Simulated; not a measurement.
# CH₅BO: a spread of methods and bases, part 2 of 2

Gaussian basis; the settings change from run to run.

### Step 7. PBE/6-31G*

This run has charge +1, multiplicity 2, D4 dispersion.

The input, in.yaml:

```yaml
crystal:
  periodic: [false, false, false]
  atoms:
    - {symbol: B, position_ang: [-0.513745, 0.302488, -0.663666]}
    - {symbol: C, position_ang: [0.596617, 0.351170, 0.418547]}
    - {symbol: O, position_ang: [0.228310, -1.042019, 0.007726]}
    - {symbol: H, position_ang: [-0.224461, 0.381965, -1.819190]}
    - {symbol: H, position_ang: [-1.658071, 0.351807, -0.309892]}
    - {symbol: H, position_ang: [0.383828, 0.517622, 1.470816]}
    - {symbol: H, position_ang: [1.642989, 0.496275, 0.171740]}
    - {symbol: H, position_ang: [-0.363367, -1.416507, 0.668220]}
basis:
  gaussian: {orbitals: "6-31G*"}
total_charge: 1
magnetization: {spin_polarized: true, initial_magnetization: 1}
hamiltonian: {xc: {name: PBE}, dispersion: d4}
output: {forces: true}
```

Run with:

```sh
$ dft run in.yaml --threads 2 --pin off --events-out ev --progress --plain --max-ram 4352MiB
```

What it wrote (excerpt; [...] marks lines left out):

```text
Functional definition: PBE
  name "PBE"
  cite "Perdew, Burke & Ernzerhof, Phys. Rev. Lett. 77, 3865 (1996) doi:10.1103/PhysRevLett.77.3865"
  parent pbe
[...]
671 factors; their error is unknown
[...]
mean field -3825.06478622 eV, -140.5685381714 hartree, gradient 4.3e-5 eV, S^2 0.752385; 3 other end points of the search recorded, 0 dependent functions left out
[...]
reference -3825.06480651 eV, -140.5685389173 hartree; 12, 11 occupied and 43, 44 virtual orbitals, 671 factors
Total energy: -3825.13512826 eV, -140.5711231939 hartree
Atom 0 at    -0.513745     0.302488    -0.663666 Å, force    -2.816834    -1.005569    -0.035615 eV/Å
Atom 1 at     0.596617     0.351170     0.418547 Å, force     3.546769    -1.663704     0.932329 eV/Å
Atom 2 at     0.228310    -1.042019     0.007726 Å, force     0.123416     2.033056    -0.369046 eV/Å
Atom 3 at    -0.224461     0.381965    -1.819190 Å, force     0.680784     0.979892    -0.817061 eV/Å
Atom 4 at    -1.658071     0.351807    -0.309892 Å, force    -0.304541    -0.366752    -0.594468 eV/Å
Atom 5 at     0.383828     0.517622     1.470816 Å, force    -0.699229     0.647981     0.346124 eV/Å
Atom 6 at     1.642989     0.496275     0.171740 Å, force     0.334625     0.296573    -0.466019 eV/Å
Atom 7 at    -0.363367    -1.416507     0.668220 Å, force    -0.864989    -0.921478     1.003756 eV/Å
Dipole moment:    -0.061565     0.047032     0.296545 e Å
```

Run time: 1.6 s. Hardware: 2 threads of Arm Neoverse V2, shared host.

Largest force 4.027 eV/Å, ⟨S²⟩ 0.752.

### Step 8. B2PLYP/def2-TZVPP

Options: atoms shaken by 0.08 Å, density fitting with cc-pVTZ-jkfit, high accuracy, the search for lower states set to full.

The input, in.yaml:

```yaml
crystal:
  periodic: [false, false, false]
  atoms:
    - {symbol: B, position_ang: [-0.416283, 0.325764, -0.623607]}
    - {symbol: C, position_ang: [0.569174, 0.322824, 0.411964]}
    - {symbol: O, position_ang: [0.182215, -0.996161, 0.045563]}
    - {symbol: H, position_ang: [-0.192372, 0.383063, -1.947859]}
    - {symbol: H, position_ang: [-1.780056, 0.344371, -0.314691]}
    - {symbol: H, position_ang: [0.408150, 0.381196, 1.436533]}
    - {symbol: H, position_ang: [1.656268, 0.568288, 0.195129]}
    - {symbol: H, position_ang: [-0.384110, -1.433954, 0.646018]}
basis:
  gaussian: {orbitals: def2-TZVPP, fitting: {mean_field: cc-pVTZ-jkfit}}
hamiltonian: {xc: {name: B2PLYP}}
accuracy: high
scf: {lower_state_search: full}
output: {forces: true}
```

Launched as before.

What it wrote (excerpt; [...] marks lines left out):

```text
Functional definition: B2PLYP
  name "B2PLYP"
  cite "Grimme, J. Chem. Phys. 124, 034108 (2006) doi:10.1063/1.2148954"
  cite "Becke, Phys. Rev. A 38, 3098 (1988) doi:10.1103/PhysRevA.38.3098"
  cite "Lee, Yang & Parr, Phys. Rev. B 37, 785 (1988) doi:10.1103/PhysRevB.37.785"
[...]
387 factors; integrals over basis functions are off by at most 7.4e-1 eV
[...]
mean field -3833.32025534 eV, -140.8719210661 hartree, gradient 2.8e-8 eV, S^2 0.000000; 0 other end points of the search recorded, 0 dependent functions left out
3 core orbitals not correlated: weight in the atoms' cores, before any rotation towards them, 1.000 or more for the frozen orbitals, at most 0.000 for the correlated occupied ones
reference -3833.32027988 eV, -140.8719219678 hartree; 9, 9 occupied and 151, 151 virtual orbitals, 387 factors
second order -17.31928969 eV of doubles, -0.00000000 eV of singles
[...]
Total energy: -3837.99648810 eV, -141.0437694501 hartree
Atom 0 at    -0.416283     0.325764    -0.623607 Å, force    -6.178484     0.347208    -4.785476 eV/Å
Atom 1 at     0.569174     0.322824     0.411964 Å, force     4.729660     1.864608     2.163033 eV/Å
Atom 2 at     0.182215    -0.996161     0.045563 Å, force     1.557953    -2.200060    -2.393964 eV/Å
Atom 3 at    -0.192372     0.383063    -1.947859 Å, force    -0.127790    -0.023654     2.611353 eV/Å
Atom 4 at    -1.780056     0.344371    -0.314691 Å, force     2.753851     0.184334    -0.513627 eV/Å
Atom 5 at     0.408150     0.381196     1.436533 Å, force    -0.468246     0.983838     1.662638 eV/Å
Atom 6 at     1.656268     0.568288     0.195129 Å, force    -1.306190    -0.842758     0.152606 eV/Å
Atom 7 at    -0.384110    -1.433954     0.646018 Å, force    -0.960754    -0.313515     1.103437 eV/Å
Dipole moment:     0.201549    -0.261858     0.560243 e Å
```

It took 14 s on 2 threads of Arm Neoverse V2, shared host; peak memory 0.28 GiB.

Largest force 7.823 eV/Å, dipole 3.12 D.

### Step 9. PBE-QIDH/cc-pVTZ

Options: charge +1, multiplicity 2, finite nuclei.

The input, in.yaml:

```yaml
crystal:
  periodic: [false, false, false]
  atoms:
    - {symbol: B, position_ang: [-0.513745, 0.302488, -0.663666]}
    - {symbol: C, position_ang: [0.596617, 0.351170, 0.418547]}
    - {symbol: O, position_ang: [0.228310, -1.042019, 0.007726]}
    - {symbol: H, position_ang: [-0.224461, 0.381965, -1.819190]}
    - {symbol: H, position_ang: [-1.658071, 0.351807, -0.309892]}
    - {symbol: H, position_ang: [0.383828, 0.517622, 1.470816]}
    - {symbol: H, position_ang: [1.642989, 0.496275, 0.171740]}
    - {symbol: H, position_ang: [-0.363367, -1.416507, 0.668220]}
basis:
  gaussian: {orbitals: cc-pVTZ, nuclear_model: gaussian}
total_charge: 1
magnetization: {spin_polarized: true, initial_magnetization: 1}
hamiltonian: {xc: {name: PBE-QIDH}}
output: {forces: true}
```

The command is unchanged.

What it wrote (excerpt; [...] marks lines left out):

```text
Functional definition: PBE-QIDH
  name "PBE-QIDH"
  cite "Brémond, Sancho-García, Pérez-Jiménez & Adamo, J. Chem. Phys. 141, 031101 (2014) doi:10.1063/1.4890314"
  cite "Perdew, Burke & Ernzerhof, Phys. Rev. Lett. 77, 3865 (1996) doi:10.1103/PhysRevLett.77.3865"
[...]
913 factors; integrals over basis functions are off by at most 1.0e-3 eV
[...]
mean field -3821.00017205 eV, -140.4191663560 hartree, gradient 4.5e-6 eV, S^2 0.761243; 2 other end points of the search recorded, 0 dependent functions left out
3 core orbitals not correlated: weight in the atoms' cores, before any rotation towards them, 1.000 or more for the frozen orbitals, at most 0.000 for the correlated occupied ones
reference -3821.00018199 eV, -140.4191667212 hartree; 9, 8 occupied and 148, 149 virtual orbitals, 913 factors
second order -15.25426439 eV of doubles, -0.00000000 eV of singles
[...]
Total energy: -3826.08493679 eV, -140.6060280134 hartree
Atom 0 at    -0.513745     0.302488    -0.663666 Å, force    -4.520845    -1.366412    -3.552002 eV/Å
Atom 1 at     0.596617     0.351170     0.418547 Å, force     3.919561    -3.482217     3.362628 eV/Å
Atom 2 at     0.228310    -1.042019     0.007726 Å, force     0.518174     3.093177     0.359357 eV/Å
Atom 3 at    -0.224461     0.381965    -1.819190 Å, force     0.726020     0.654909     0.454973 eV/Å
Atom 4 at    -1.658071     0.351807    -0.309892 Å, force     0.634624     0.210804     0.166492 eV/Å
Atom 5 at     0.383828     0.517622     1.470816 Å, force    -0.623421     0.504764    -0.272356 eV/Å
Atom 6 at     1.642989     0.496275     0.171740 Å, force    -0.264284     0.588099    -0.854469 eV/Å
Atom 7 at    -0.363367    -1.416507     0.668220 Å, force    -0.389828    -0.203124     0.335378 eV/Å
Dipole moment:     0.051676     0.080534     0.443179 e Å
```

It took 16 s on 2 threads of Arm Neoverse V2, shared host; peak memory 0.8 GiB.

Largest force 6.229 eV/Å, ⟨S²⟩ 0.761.

### Step 10. LC-wPBE/x2c-TZVPPall

This run has multiplicity 3, restricted open-shell orbitals.

Edit in.yaml of step 9 so:

```diff
@@ -12,6 +12,5 @@
 basis:
-  gaussian: {orbitals: cc-pVTZ, nuclear_model: gaussian}
-total_charge: 1
-magnetization: {spin_polarized: true, initial_magnetization: 1}
-hamiltonian: {xc: {name: PBE-QIDH}}
+  gaussian: {orbitals: x2c-TZVPPall}
+magnetization: {spin_polarized: false, initial_magnetization: 2}
+hamiltonian: {xc: {name: LC-wPBE}}
 output: {forces: true}
```

The command is unchanged.

What it wrote (excerpt; [...] marks lines left out):

```text
Functional definition: LC-wPBE
  name "LC-wPBE"
  cite "Vydrov & Scuseria, J. Chem. Phys. 125, 234109 (2006) doi:10.1063/1.2409292"
  cite "Heyd & Scuseria, J. Chem. Phys. 120, 7274 (2004) doi:10.1063/1.1668634"
  cite "Ernzerhof & Perdew, J. Chem. Phys. 109, 3313 (1998) doi:10.1063/1.476928"
  cite "Perdew, Burke & Ernzerhof, Phys. Rev. Lett. 77, 3865 (1996) doi:10.1103/PhysRevLett.77.3865"
  parent pbe
[...]
796 factors; their error is unknown
281 factors; integrals over basis functions are off by at most 2.6e-5 eV
[...]
mean field -3835.23369422 eV, -140.9422386477 hartree, gradient 5.7e-5 eV, S^2 2.000000; 6 other end points of the search recorded, 0 dependent functions left out
[...]
reference -3835.23369423 eV, -140.9422386481 hartree; 13, 11 occupied and 150, 152 virtual orbitals, 796 factors
Total energy: -3835.23369423 eV, -140.9422386481 hartree
Relativity: scalar
Atom 0 at    -0.513745     0.302488    -0.663666 Å, force    -3.354838    -0.080986    -3.094417 eV/Å
Atom 1 at     0.596617     0.351170     0.418547 Å, force     3.847311     0.568994     3.162067 eV/Å
Atom 2 at     0.228310    -1.042019     0.007726 Å, force     1.500641    -0.945425    -1.447625 eV/Å
Atom 3 at    -0.224461     0.381965    -1.819190 Å, force     0.444575     0.609131     0.307717 eV/Å
Atom 4 at    -1.658071     0.351807    -0.309892 Å, force     0.341699     0.312351     0.130674 eV/Å
Atom 5 at     0.383828     0.517622     1.470816 Å, force    -0.679399     0.194662    -0.125403 eV/Å
Atom 6 at     1.642989     0.496275     0.171740 Å, force    -0.307964     0.633896    -0.867304 eV/Å
Atom 7 at    -0.363367    -1.416507     0.668220 Å, force    -1.792024    -1.292622     1.934292 eV/Å
Dipole moment:     0.298862     0.176107     0.224251 e Å
```

Wall time 6.5 s (2 threads of Arm Neoverse V2, shared host); peak memory 0.34 GiB.

Largest force 5.012 eV/Å, dipole 1.98 D.

### Step 11. The runs in one table

```tsv
level	charge	multiplicity	geometry	functions	energy (eV)	time
wB97M-V/def2-SVPD	-1	2	relaxed	103	-3834.664	15 s
B3LYP5/def2-SVP	0	3	shaken	67	-3825.923	1.8 s
r2SCAN0/def2-TZVP	0	1	relaxed	123	-3839.620	2.1 s
B2GP-PLYP/6-31G*	0	1	relaxed	55	-3835.141	5.5 s
wB97M-V/pcseg-2	-1	2	relaxed	160	-3838.879	17 s
PBE/6-31G*	1	2	relaxed	55	-3825.135	1.6 s
B2PLYP/def2-TZVPP	0	1	shaken	163	-3837.996	14 s
PBE-QIDH/cc-pVTZ	1	2	relaxed	160	-3826.085	16 s
LC-wPBE/x2c-TZVPPall	0	3	relaxed	163	-3835.234	6.5 s
```

### Step 12. Results

The summary covers parts 1 to 2.

```
                                         quantity                  value
                                             runs                      9
                                         quickest      PBE/6-31G*, 1.6 s
                                          slowest  wB97M-V/pcseg-2, 17 s
spread of total energies, same state and geometry                 4.5 eV
                  dipole, same state and geometry         2.64 to 2.74 D
```

**Reading.** wB97M-V/pcseg-2 took 11 times as long as PBE/6-31G*. The jobs differ in tasks and options as well as level. Total energies at one charge and spin differ by 4 eV between levels, so only differences within one level mean anything. At the PBE0-D4/def2-TZVP geometry and in the same state, runs without warnings or point charges leave forces up to 0.49 eV/Å (B2GP-PLYP/6-31G*), against 7.8 eV/Å where the atoms were moved.
